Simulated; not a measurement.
# BSiN (singlet): one geometry, many settings at a displaced geometry (v2)

What do other methods and options give for BSiN (singlet) at this geometry, and how long do they take?

Program: an electronic-structure code, Gaussian basis. Level of theory: the settings change from run to run. These are calculated values, not measurements.

13 further runs of the same task are left out: 1 for a known fault of the program, 4 that didn't finish, 8 set aside as unsound or not needed.

## 1. The system

The geometry is a PBE0/def2-TZVP stationary point (not a proven minimum) with its atoms shifted at random (size 0.100 Å).

3 atoms, charge 0, spin multiplicity 1.

Atoms are counted from 1 here; the program's logs count them from 0.

Bond lengths: B1–Si2 2.071 Å, B1–N3 1.338 Å, Si2–N3 1.671 Å. Angles: Si2–B1–N3 53.6°, B1–Si2–N3 40.1°, B1–N3–Si2 86.2°.

## 2. CCSD(T) on RHF/STO-3G

in.yaml

```yaml
crystal:
  periodic: [false, false, false]
  atoms:
    - {symbol: B, position_ang: [0.110895, 0.624942, 1.180561]}
    - {symbol: Si, position_ang: [-0.053979, 0.070842, -0.808233]}
    - {symbol: N, position_ang: [0.022642, -0.624407, 0.709416]}
basis:
  gaussian: {orbitals: STO-3G, point_charges: [{charge: 0.50, position_ang: [2.629, 0.664, 0.727]}]}
magnetization: {spin_polarized: false}
correlation: {method: ccsd_t, electrons: outside_noble_gas}
output: {forces: true}
```

Run with:

```bash
$ dft run in.yaml --threads 1 --pin off --events-out ev --progress --plain --max-ram 2393MiB
```

Output, shortened:

```text
Functional definition: HF
  name "HF"
  cite "Fock, Z. Phys. 61, 126 (1930) doi:10.1007/BF01340294"
  parent pbe
[...]
230 factors; integrals over basis functions are off by at most 5.4e-5 eV
[...]
mean field -9893.06858323 eV, -363.5635646711 hartree, gradient 1.9e-6 eV, S^2 0.000000; 1 other end points of the search recorded, 0 dependent functions left out; unrestricted orbitals would lower it
7 core orbitals not correlated: weight in the atoms' cores, before any rotation towards them, 1.000 or more for the frozen orbitals, at most 0.000 for the correlated occupied ones
reference -9893.06858323 eV, -363.5635646711 hartree; 6, 6 occupied and 6, 6 virtual orbitals, 230 factors
second order -4.41459171 eV of doubles, -0.00000000 eV of singles
cycle   1  -4.30013942 eV  change    1.1e-1 eV  update   1.4e-1
[...]
cycle  15  -4.84871375 eV  change    4.9e-6 eV  update   3.4e-6
perturbative correction -0.32987540 eV, -0.0121226972 hartree
[...]
Total energy: -9898.24717238 eV, -363.7538743120 hartree
Atom 0 at     0.110895     0.624942     1.180561 Å, force     0.323921     0.111139    -0.808215 eV/Å
Atom 1 at    -0.053979     0.070842    -0.808233 Å, force    -0.212796     0.721249    -0.410184 eV/Å
Atom 2 at     0.022642    -0.624407     0.709416 Å, force    -0.054150    -0.920166     1.021011 eV/Å
Dipole moment:    -0.141337    -0.143405    -0.538079 e Å
```

Run time: 0.24 s. Hardware: 1 thread of Arm Neoverse V2, shared host.

From the report: correlation -5.1786 eV; T1 0.037; largest double amplitude 0.09.

## 3. MP2 on RHF/cc-pVDZ

in.yaml

```yaml
crystal:
  periodic: [false, false, false]
  atoms:
    - {symbol: B, position_ang: [0.110895, 0.624942, 1.180561]}
    - {symbol: Si, position_ang: [-0.053979, 0.070842, -0.808233]}
    - {symbol: N, position_ang: [0.022642, -0.624407, 0.709416]}
basis:
  gaussian: {orbitals: cc-pVDZ}
magnetization: {spin_polarized: false}
correlation: {method: mp2, electrons: all}
```

The command is unchanged.

Output:

```text
Functional definition: HF
  name "HF"
  cite "Fock, Z. Phys. 61, 126 (1930) doi:10.1007/BF01340294"
  parent pbe
  exchange = exact_x
  correlation = 0
454 factors; integrals over basis functions are off by at most 8.3e-4 eV
mean field evaluation 1: about -10009.2131 eV, gradient 4.0e1 eV
mean field evaluation 2: about -10009.2180 eV, gradient 4.0e1 eV
mean field evaluation 4: about -10013.1699 eV, gradient 3.0e0 eV
mean field evaluation 8: about -10013.2192 eV, gradient 1.8e-1 eV
mean field evaluation 16: about -10010.4493 eV, gradient 2.3e1 eV
mean field -10013.22009764 eV, -367.9790513841 hartree, gradient 1.9e-6 eV, S^2 0.000000; 1 other end points of the search recorded, 0 dependent functions left out; unrestricted orbitals would lower it
reference -10013.22009764 eV, -367.9790513841 hartree; 13, 13 occupied and 33, 33 virtual orbitals, 454 factors
second order -8.60444135 eV of doubles, -0.00000000 eV of singles
Total energy: -10021.82453899 eV, -368.2952587713 hartree
```

It took 0.33 s on 1 thread of Arm Neoverse V2, shared host.

## 4. CISD/6-31G*

in.yaml: that of step 3 with these lines changed.

```diff
@@ -7,4 +7,5 @@
 basis:
-  gaussian: {orbitals: cc-pVDZ}
-magnetization: {spin_polarized: false}
-correlation: {method: mp2, electrons: all}
+  gaussian: {orbitals: "6-31G*"}
+correlation: {active_space: {ras: {orbitals: [6, 0, 36], electrons: 12, max_holes: 2, max_particles: 2}, fixed_orbitals: true}}
+accuracy: high
+output: {forces: true}
```

The command is unchanged.

Output, shortened:

```text
Functional definition: HF
  name "HF"
  cite "Fock, Z. Phys. 61, 126 (1930) doi:10.1007/BF01340294"
  parent pbe
[...]
997 factors; integrals over basis functions are off by at most 3.7e-9 eV
[...]
mean field -10012.60609912 eV, -367.9564873544 hartree, gradient 1.9e-8 eV, S^2 0.000000; 0 other end points of the search recorded, 0 dependent functions left out
reference -10012.60609912 eV, -367.9564873544 hartree; 13, 13 occupied and 36, 36 virtual orbitals, 997 factors
state -10020.56518803 eV, -368.2489784770 hartree
[...]
Total energy: -10020.56518803 eV, -368.2489784770 hartree
Atom 0 at     0.110895     0.624942     1.180561 Å, force    -0.028091    -0.670795     0.020143 eV/Å
Atom 1 at    -0.053979     0.070842    -0.808233 Å, force    -0.007069    -0.250442     0.055916 eV/Å
Atom 2 at     0.022642    -0.624407     0.709416 Å, force     0.035160     0.921237    -0.076059 eV/Å
Dipole moment:    -0.040027    -0.084653    -0.513879 e Å
```

It took 2.7 s on 1 thread of Arm Neoverse V2, shared host.

From the report: 35,019 determinants.

## 5. HF/6-31G

in.yaml

```yaml
crystal:
  periodic: [false, false, false]
  atoms:
    - {symbol: B, position_ang: [0.110895, 0.624942, 1.180561]}
    - {symbol: Si, position_ang: [-0.053979, 0.070842, -0.808233]}
    - {symbol: N, position_ang: [0.022642, -0.624407, 0.709416]}
basis:
  gaussian: {orbitals: 6-31G}
magnetization: {spin_polarized: true, initial_magnetization: 0}
hamiltonian: {xc: hf}
scf: {lower_state_search: light}
output: {orbitals: {seedname: orbitals}}
```

Same command.

Output, shortened:

```text
Functional definition: HF
  name "HF"
  cite "Fock, Z. Phys. 61, 126 (1930) doi:10.1007/BF01340294"
  parent pbe
[...]
398 factors; integrals over basis functions are off by at most 1.1e-4 eV
[...]
mean field -10010.29382762 eV, -367.8715129442 hartree, gradient 2.5e-5 eV, S^2 0.509272; 3 other end points of the search recorded, 0 dependent functions left out
reference -10010.29382762 eV, -367.8715129442 hartree; 13, 13 occupied and 18, 18 virtual orbitals, 398 factors
Total energy: -10010.29382762 eV, -367.8715129442 hartree
```

Wall time 0.45 s (1 thread of Arm Neoverse V2, shared host).

From the report: ⟨S²⟩ of the determinant 0.509 (pure singlet: 0.00). The determinant is far from a pure spin state, so its energy mixes those of several spin states (harmless only where they are near-degenerate, as at dissociation).

## 6. MP2 on RHF/cc-pVDZ

in.yaml

```yaml
crystal:
  periodic: [false, false, false]
  atoms:
    - {symbol: B, position_ang: [0.110895, 0.624942, 1.180561]}
    - {symbol: Si, position_ang: [-0.053979, 0.070842, -0.808233]}
    - {symbol: N, position_ang: [0.022642, -0.624407, 0.709416]}
basis:
  gaussian: {orbitals: cc-pVDZ, fitting: {mean_field: def2-universal-jkfit}}
magnetization: {spin_polarized: false}
correlation: {method: mp2, electrons: outside_noble_gas}
output: {forces: true}
```

The command is unchanged.

Output, shortened:

```text
Functional definition: HF
  name "HF"
  cite "Fock, Z. Phys. 61, 126 (1930) doi:10.1007/BF01340294"
  parent pbe
[...]
280 factors; integrals over basis functions are off by at most 1.9e-2 eV
[...]
mean field -10013.21908559 eV, -367.9790141919 hartree, gradient 8.7e-7 eV, S^2 0.000000; 1 other end points of the search recorded, 0 dependent functions left out; unrestricted orbitals would lower it
7 core orbitals not correlated: weight in the atoms' cores, before any rotation towards them, 1.000 or more for the frozen orbitals, at most 0.000 for the correlated occupied ones
reference -10013.21908559 eV, -367.9790141919 hartree; 6, 6 occupied and 33, 33 virtual orbitals, 280 factors
second order -8.31175462 eV of doubles, -0.00000000 eV of singles
[...]
Total energy: -10021.53084022 eV, -368.2844655404 hartree
Atom 0 at     0.110895     0.624942     1.180561 Å, force     0.038584     0.159111     0.447079 eV/Å
Atom 1 at    -0.053979     0.070842    -0.808233 Å, force    -0.076727     0.250346    -1.242045 eV/Å
Atom 2 at     0.022642    -0.624407     0.709416 Å, force     0.038143    -0.409458     0.794967 eV/Å
Dipole moment:    -0.044658    -0.174721    -0.523345 e Å
```

Wall time 0.33 s (1 thread of Arm Neoverse V2, shared host).

## 7. NEVPT4(SD)(4,2)/6-31G

in.yaml

```yaml
crystal:
  periodic: [false, false, false]
  atoms:
    - {symbol: B, position_ang: [0.110895, 0.624942, 1.180561]}
    - {symbol: Si, position_ang: [-0.053979, 0.070842, -0.808233]}
    - {symbol: N, position_ang: [0.022642, -0.624407, 0.709416]}
basis:
  gaussian: {orbitals: 6-31G}
correlation: {method: fic_nevpt4_sd, electrons: outside_noble_gas, active_space: {window: {electrons: 4, orbitals: 2}}}
```

Launched as before.

Output:

```text
Functional definition: HF
  name "HF"
  cite "Fock, Z. Phys. 61, 126 (1930) doi:10.1007/BF01340294"
  parent pbe
  exchange = exact_x
  correlation = 0
398 factors; integrals over basis functions are off by at most 1.1e-4 eV
mean field evaluation 1: about -10006.1038 eV, gradient 4.0e1 eV
mean field evaluation 2: about -10006.1089 eV, gradient 4.0e1 eV
mean field evaluation 4: about -10010.1107 eV, gradient 2.6e0 eV
mean field evaluation 8: about -10010.1606 eV, gradient 2.0e-1 eV
mean field -10010.16173379 eV, -367.8666585854 hartree, gradient 4.2e-6 eV, S^2 0.000000; 0 other end points of the search recorded, 0 dependent functions left out; unrestricted orbitals would lower it
reference -10010.16173379 eV, -367.8666585854 hartree; 13, 13 occupied and 18, 18 virtual orbitals, 398 factors
state -10010.16173379 eV, -367.8666585854 hartree
state -10010.16173379 eV, -367.8666585854 hartree; corrected -10016.39008654 eV, -368.0955463272 hartree
WARN: 2 active orbitals are nearly empty or full. The corrections depend on them more than the energy does, and are more stable in an active space without them
Total energy: -10016.39008654 eV, -368.0955463272 hartree
```

It took 0.57 s on 1 thread of Arm Neoverse V2, shared host.

From the report: 1 determinant; active occupations 2.00, 2.00. The report marks this result as in doubt.

## 8. CCSDT(Q) on RHF/6-31G

in.yaml: that of step 7 with these lines changed.

```diff
@@ -8,2 +8,4 @@
   gaussian: {orbitals: 6-31G}
-correlation: {method: fic_nevpt4_sd, electrons: outside_noble_gas, active_space: {window: {electrons: 4, orbitals: 2}}}
+magnetization: {spin_polarized: false}
+correlation: {method: ccsdt_q, electrons: outside_noble_gas}
+scf: {lower_state_search: light}
```

The command is unchanged.

Output, shortened:

```text
Functional definition: HF
  name "HF"
  cite "Fock, Z. Phys. 61, 126 (1930) doi:10.1007/BF01340294"
  parent pbe
[...]
695 factors; integrals over basis functions are off by at most 1.0e-7 eV
[...]
mean field -10010.16188892 eV, -367.8666642864 hartree, gradient 4.4e-6 eV, S^2 0.000000; 0 other end points of the search recorded, 0 dependent functions left out; unrestricted orbitals would lower it
7 core orbitals not correlated: weight in the atoms' cores, before any rotation towards them, 1.000 or more for the frozen orbitals, at most 0.000 for the correlated occupied ones
reference -10010.16188892 eV, -367.8666642864 hartree; 6, 6 occupied and 18, 18 virtual orbitals, 695 factors
second order -5.94377220 eV of doubles, -0.00000000 eV of singles
cycle   1  -5.76733929 eV  change    1.8e-1 eV  update   1.4e-1
[...]
cycle  18  -6.63461543 eV  change    7.8e-7 eV  update   1.3e-6
perturbative correction -0.04245120 eV, -0.0015600528 hartree
Total energy: -10016.83895555 eV, -368.1120419592 hartree
```

Wall time 1.5 s (1 thread of Arm Neoverse V2, shared host).

From the report: correlation -6.6771 eV; T1 0.030; largest double amplitude 0.12.

## 9. HF/6-31++G**

in.yaml: that of step 8 with these lines changed.

```diff
@@ -7,5 +7,5 @@
 basis:
-  gaussian: {orbitals: 6-31G}
+  gaussian: {orbitals: "6-31++G**"}
 magnetization: {spin_polarized: false}
-correlation: {method: ccsdt_q, electrons: outside_noble_gas}
-scf: {lower_state_search: light}
+hamiltonian: {xc: hf, pseudopotentials: {relativity: none}}
+output: {orbitals: {seedname: orbitals}}
```

Launched as before.

Output:

```text
Functional definition: HF
  name "HF"
  cite "Fock, Z. Phys. 61, 126 (1930) doi:10.1007/BF01340294"
  parent pbe
  exchange = exact_x
  correlation = 0
742 factors; their error is unknown
mean field evaluation 1: about -10006.9861 eV, gradient 4.9e1 eV
mean field evaluation 2: about -10007.9160 eV, gradient 4.4e1 eV
mean field evaluation 4: about -10012.5101 eV, gradient 9.6e-1 eV
mean field evaluation 8: about -10012.5207 eV, gradient 8.6e-2 eV
mean field -10012.79232703 eV, -367.9633311039 hartree, gradient 2.5e-5 eV, S^2 0.000000; 0 other end points of the search recorded, 0 dependent functions left out
reference -10012.79232703 eV, -367.9633311039 hartree; 13, 13 occupied and 48, 48 virtual orbitals, 742 factors
Total energy: -10012.79232703 eV, -367.9633311039 hartree
```

It took 0.27 s on 1 thread of Arm Neoverse V2, shared host.

## 10. CASSCF(4,6)/cc-pVDZ

in.yaml

```yaml
crystal:
  periodic: [false, false, false]
  atoms:
    - {symbol: B, position_ang: [0.110895, 0.624942, 1.180561]}
    - {symbol: Si, position_ang: [-0.053979, 0.070842, -0.808233]}
    - {symbol: N, position_ang: [0.022642, -0.624407, 0.709416]}
basis:
  gaussian: {orbitals: cc-pVDZ}
correlation: {active_space: {window: {electrons: 4, orbitals: 6}, states: [{multiplicity: 1, weights: [0.5, 0.5, 0.5]}], root: 0}}
scf: {lower_state_search: full}
output: {forces: true}
```

Launched as before.

Output, shortened:

```text
Functional definition: HF
  name "HF"
  cite "Fock, Z. Phys. 61, 126 (1930) doi:10.1007/BF01340294"
  parent pbe
[...]
883 factors; integrals over basis functions are off by at most 2.3e-7 eV
[...]
mean field -10013.22017293 eV, -367.9790541508 hartree, gradient 1.9e-6 eV, S^2 0.000000; 1 other end points of the search recorded, 0 dependent functions left out
reference -10013.22017293 eV, -367.9790541508 hartree; 13, 13 occupied and 33, 33 virtual orbitals, 883 factors
state -10014.25102872 eV, -368.0169374023 hartree
state -10011.64383064 eV, -367.9211246400 hartree
state -10011.61482251 eV, -367.9200586109 hartree
[...]
Total energy: -10014.25102872 eV, -368.0169374023 hartree
Atom 0 at     0.110895     0.624942     1.180561 Å, force    -0.072661    -1.249173    -0.250544 eV/Å
Atom 1 at    -0.053979     0.070842    -0.808233 Å, force    -0.061241     0.301665    -1.054798 eV/Å
Atom 2 at     0.022642    -0.624407     0.709416 Å, force     0.133902     0.947508     1.305342 eV/Å
Dipole moment:    -0.027328    -0.059433    -0.349825 e Å
```

Run time: 4.5 s. Hardware: 1 thread of Arm Neoverse V2, shared host.

From the report: 225 determinants; active occupations (of the averaged states) 1.91, 1.31, 0.37, 0.33, 0.07, 0.02.

## 11. The runs in one table

 † marks a result that the program doubts.

| level | correlated | functions | energy (eV) | time |
| --- | --- | --- | --- | --- |
| CCSD(T) on RHF/STO-3G (beside a point charge) | outside noble gas | 19 | -9898.2472 | 0.24 s |
| MP2 on RHF/cc-pVDZ | all | 46 | -10021.8245 | 0.33 s |
| CISD/6-31G* | valence | 49 | -10020.5652 | 2.7 s |
| HF/6-31G |  | 31 | -10010.2938 | 0.45 s |
| MP2 on RHF/cc-pVDZ | outside noble gas | 46 | -10021.5308 | 0.33 s |
| NEVPT4(SD)(4,2)/6-31G † | outside noble gas | 31 | -10016.3901 | 0.57 s |
| CCSDT(Q) on RHF/6-31G | outside noble gas | 31 | -10016.8390 | 1.5 s |
| HF/6-31++G** |  | 61 | -10012.7923 | 0.27 s |
| CASSCF(4,6)/cc-pVDZ (lowest root of an average) |  | 46 | -10014.2510 | 4.5 s |

## 12. Results

| quantity | value |
| --- | --- |
| runs | 9 |
| quickest | CCSD(T) on RHF/STO-3G (beside a point charge), 0.24 s |
| slowest | CASSCF(4,6)/cc-pVDZ (lowest root of an average), 4.5 s |

In words: Total energies in different bases, with other cores or another treatment of relativity can't be set against each other. CASSCF(4,6)/cc-pVDZ (lowest root of an average) took 19 times as long as CCSD(T) on RHF/STO-3G (beside a point charge); the jobs differ in more than the method.
